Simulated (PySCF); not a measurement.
B3LYP has the VWN-RPA correlation part, as in Gaussian. 

These are B3LYP-D3(BJ)/def2-TZVP // PBE0-D3(BJ)/def2-SVP (PySCF) values and carry that method's errors.

```python
import json, numpy as np
from pyscf import gto, dft
from fastk import lowrank_exchange
atoms = """
S     -0.000930     0.624083    -0.000001
H      0.971474    -0.310595    -0.000003
H     -0.970544    -0.313488     0.000004
"""
def scf(charge, spin, dm0=None):
    mol = gto.M(atom=atoms, basis='def2-tzvp', ecp={}, charge=charge, spin=spin, verbose=4, max_memory=10080)
    mf = dft.KS(mol, xc='b3lyp').density_fit(auxbasis="def2-universal-jkfit")
    mf.disp = 'd3bj'
    mf.grids.level = 3
    mf.conv_tol = 1e-8
    mf.max_cycle = 60
    mf.kernel(dm0)
    if not mf.converged:
        mf = mf.newton().run(mf.mo_coeff, mf.mo_occ).undo_soscf()
    return mf
mf = scf(0, 0)
lowrank_exchange(mf)  # same exchange matrices as the stock routine, built faster for response steps
e, occ = np.ravel(mf.mo_energy), np.ravel(mf.mo_occ)
ev = 27.211386245988
occupied, empty = np.sort(e[occ > 0]) * ev, np.sort(e[occ == 0]) * ev
print("highest occupied levels (eV):", np.round(occupied[-6:], 3))
print("lowest empty levels (eV):", np.round(empty[:6], 3))
res = dict(converged=bool(mf.converged), energy=mf.e_tot, dispersion=float(mf.get_dispersion()) if mf.do_disp() else 0.0, nlc=bool(mf.do_nlc()), nao=mf.mol.nao, cycles=mf.cycles,
           occupied=occupied[-8:].tolist(), empty=empty[:8].tolist(), dipole=mf.dip_moment().tolist(), s2=float(mf.spin_square()[0]),
           mulliken=mf.mulliken_pop(verbose=3)[1].tolist(), meta_lowdin=mf.mulliken_meta(verbose=3)[1].tolist())
mf.grids = dft.gen_grid.Grids(mf.mol).set(level=1).build()  # coarser grid for the response steps
dm = mf.make_rdm1()
res["vertical"] = []
for charge, spin in [(1, 1)]:
    ion = scf(charge, spin, np.array([dm / 2, dm / 2]) if dm.ndim == 2 else dm.sum(0))
    res["vertical"].append(dict(charge=charge, spin=spin, energy=ion.e_tot, converged=bool(ion.converged), s2=float(ion.spin_square()[0]), homo=float(np.ravel(ion.mo_energy)[np.ravel(ion.mo_occ) > 0].max() * ev)))
json.dump(res, open("result.json", "w"))
```

Output (fastk is a local helper that only speeds up exchange builds; the second block of atomic charges is the meta-Löwdin one):

```
nuclear repulsion = 12.8273484897129
number of shells = 21
number of NR pGTOs = 79
number of NR cGTOs = 49
basis = def2-tzvp
ecp = {}

******** <class 'pyscf.df.df_jk.DFRKS'> ********
method = DFRKS
initial guess = minao
damping factor = 0
level_shift factor = 0
DIIS = <class 'pyscf.scf.diis.CDIIS'>
diis_start_cycle = 1
diis_space = 8
diis_damp = 0
SCF conv_tol = 1e-08
SCF conv_tol_grad = None
SCF max_cycles = 60
direct_scf = False
XC library pyscf.dft.libxc version 7.1.2
    S. Lehtola, C. Steigemann, M. J. T. Oliveira, and M. A. L. Marques,  SoftwareX 7, 1–5 (2018)
XC functionals = b3lyp
    P. J. Stephens, F. J. Devlin, C. F. Chabalowski, and M. J. Frisch,  J. Phys. Chem. 98, 11623 (1994)
radial grids:
    Treutler-Ahlrichs [JCP 102, 346 (1995); DOI:10.1063/1.469408] (M4) radial grids

becke partition: Becke, JCP 88, 2547 (1988); DOI:10.1063/1.454033
grids dens level: 3
symmetrized grids: False
small_rho_cutoff = 0
Initial guess from minao.
tot grids = 38496
******** <class 'pyscf.df.df.DF'> ********
auxbasis = def2-universal-jkfit
Calc dispersion correction with DFTD3.
Parameters: xc=b3lyp, version=d3bj, atm=False
init E= -399.334008492694
  HOMO = -0.294145981877847  LUMO = -0.0240304986905603  gap/eV = 7.35022
cycle= 1 E= -399.416291224423  delta_E= -0.0823  |g|= 0.171  |ddm|= 1.06
  HOMO = -0.231835114066804  LUMO = 0.0205102322616172  gap/eV = 6.86667
cycle= 2 E= -399.417201643624  delta_E= -0.00091  |g|= 0.183  |ddm|= 0.388
  HOMO = -0.263780526493015  LUMO = 0.00846015615173413  gap/eV = 7.40805
cycle= 3 E= -399.426715169677  delta_E= -0.00951  |g|= 0.0145  |ddm|= 0.186
  HOMO = -0.265527844739779  LUMO = 0.00873956850493564  gap/eV = 7.46320
cycle= 4 E= -399.426732552903  delta_E= -1.74e-05  |g|= 0.00125  |ddm|= 0.00646
  HOMO = -0.265375864297138  LUMO = 0.00895287449108134  gap/eV = 7.46487
cycle= 5 E= -399.426732903915  delta_E= -3.51e-07  |g|= 0.000757  |ddm|= 0.00157
  HOMO = -0.265476142877386  LUMO = 0.00890185408455  gap/eV = 7.46621
cycle= 6 E= -399.426733061898  delta_E= -1.58e-07  |g|= 6.86e-05  |ddm|= 0.000586
  HOMO = -0.265480023037217  LUMO = 0.00889160902235208  gap/eV = 7.46603
cycle= 7 E= -399.426733063303  delta_E= -1.41e-09  |g|= 3.73e-06  |ddm|= 5.5e-05
  HOMO = -0.265478917021589  LUMO = 0.00889278405276787  gap/eV = 7.46603
Extra cycle  E= -399.426733063307  delta_E= -4.21e-12  |g|= 2.37e-06  |ddm|= 5.6e-06
converged SCF energy = -399.426733063307
highest occupied levels (eV): [-160.587 -160.424  -20.243  -12.148  -10.101   -7.224]
lowest empty levels (eV): [0.242 0.41  4.804 5.798 7.71  7.729]
Calc dispersion correction with DFTD3.
Parameters: xc=b3lyp, version=d3bj, atm=False
Dipole moment(X, Y, Z, Debye):  0.00165, -1.11027,  0.00000
 ** Mulliken atomic charges  **
charge of    0S =     -0.29755
charge of    1H =      0.14878
charge of    2H =      0.14878
 ** Mulliken atomic charges  **
charge of    0S =     -0.20154
charge of    1H =      0.10077
charge of    2H =      0.10077
tot grids = 11264

nuclear repulsion = 12.8273484897129
number of shells = 21
number of NR pGTOs = 79
number of NR cGTOs = 49
basis = def2-tzvp
ecp = {}

******** <class 'pyscf.df.df_jk.DFUKS'> ********
method = DFUKS
initial guess = minao
damping factor = 0
level_shift factor = 0
DIIS = <class 'pyscf.scf.diis.CDIIS'>
diis_start_cycle = 1
diis_space = 8
diis_damp = 0
SCF conv_tol = 1e-08
SCF conv_tol_grad = None
SCF max_cycles = 60
direct_scf = False
number electrons alpha = 9  beta = 8
XC library pyscf.dft.libxc version 7.1.2
    S. Lehtola, C. Steigemann, M. J. T. Oliveira, and M. A. L. Marques,  SoftwareX 7, 1–5 (2018)
XC functionals = b3lyp
    P. J. Stephens, F. J. Devlin, C. F. Chabalowski, and M. J. Frisch,  J. Phys. Chem. 98, 11623 (1994)
radial grids:
    Treutler-Ahlrichs [JCP 102, 346 (1995); DOI:10.1063/1.469408] (M4) radial grids

becke partition: Becke, JCP 88, 2547 (1988); DOI:10.1063/1.454033
grids dens level: 3
symmetrized grids: False
small_rho_cutoff = 0
tot grids = 38496
******** <class 'pyscf.df.df.DF'> ********
auxbasis = def2-universal-jkfit
Calc dispersion correction with DFTD3.
Parameters: xc=b3lyp, version=d3bj, atm=False
init E= -399.426733063307
  alpha nocc = 9  HOMO = -0.26547935205895  LUMO = 0.00889245550901072
  beta  nocc = 8  HOMO = -0.371196569759604  LUMO = -0.265479352058943

WARN: HOMO -0.26547935205895 >= LUMO -0.265479352058943

cycle= 1 E= -399.001968644616  delta_E= 0.425  |g|= 0.24  |ddm|= 0.534
  alpha nocc = 9  HOMO = -0.730212897844741  LUMO = -0.329306142792017
  beta  nocc = 8  HOMO = -0.7657997897103  LUMO = -0.5875926689246
  HOMO = -0.730212897845  LUMO = -0.587592668925  gap/eV = 3.88089
cycle= 2 E= -399.026190259804  delta_E= -0.0242  |g|= 0.207  |ddm|= 0.53
  alpha nocc = 9  HOMO = -0.661634737758167  LUMO = -0.287650765887051
  beta  nocc = 8  HOMO = -0.702563924620389  LUMO = -0.513394518881892
  HOMO = -0.661634737758  LUMO = -0.513394518882  gap/eV = 4.03382
cycle= 3 E= -399.044296227142  delta_E= -0.0181  |g|= 0.0182  |ddm|= 0.193
  alpha nocc = 9  HOMO = -0.653317010067429  LUMO = -0.280429937908991
  beta  nocc = 8  HOMO = -0.694470660192227  LUMO = -0.500089954866095
  HOMO = -0.653317010067  LUMO = -0.500089954866  gap/eV = 4.16952
cycle= 4 E= -399.044466954509  delta_E= -0.000171  |g|= 0.00613  |ddm|= 0.021
  alpha nocc = 9  HOMO = -0.653701581388365  LUMO = -0.280103951074352
  beta  nocc = 8  HOMO = -0.693667196401385  LUMO = -0.498916848297004
  HOMO = -0.653701581388  LUMO = -0.498916848297  gap/eV = 4.21191
cycle= 5 E= -399.044488850784  delta_E= -2.19e-05  |g|= 0.00191  |ddm|= 0.00556
  alpha nocc = 9  HOMO = -0.654178387656799  LUMO = -0.280378753001461
  beta  nocc = 8  HOMO = -0.694146302131557  LUMO = -0.498915314496578
  HOMO = -0.654178387657  LUMO = -0.498915314497  gap/eV = 4.22492
cycle= 6 E= -399.04449154124  delta_E= -2.69e-06  |g|= 0.000314  |ddm|= 0.00195
  alpha nocc = 9  HOMO = -0.654242082570445  LUMO = -0.280429767959451
  beta  nocc = 8  HOMO = -0.694186788424584  LUMO = -0.49888192797739
  HOMO = -0.65424208257  LUMO = -0.498881927977  gap/eV = 4.22757
cycle= 7 E= -399.044491658455  delta_E= -1.17e-07  |g|= 6.93e-05  |ddm|= 0.000446
  alpha nocc = 9  HOMO = -0.654245447636775  LUMO = -0.280428192779436
  beta  nocc = 8  HOMO = -0.694194160971325  LUMO = -0.498883918536333
  HOMO = -0.654245447637  LUMO = -0.498883918536  gap/eV = 4.22760
cycle= 8 E= -399.044491666351  delta_E= -7.9e-09  |g|= 1.73e-05  |ddm|= 0.000125
  alpha nocc = 9  HOMO = -0.654241730069323  LUMO = -0.280427062760612
  beta  nocc = 8  HOMO = -0.694191071023429  LUMO = -0.498881236125115
  HOMO = -0.654241730069  LUMO = -0.498881236125  gap/eV = 4.22757
Extra cycle  E= -399.044491666756  delta_E= -4.06e-10  |g|= 1.07e-05  |ddm|= 2.76e-05
converged SCF energy = -399.044491666756  <S^2> = 0.7546906  2S+1 = 2.0046851
```

Cost: around 6 core-seconds (rough).
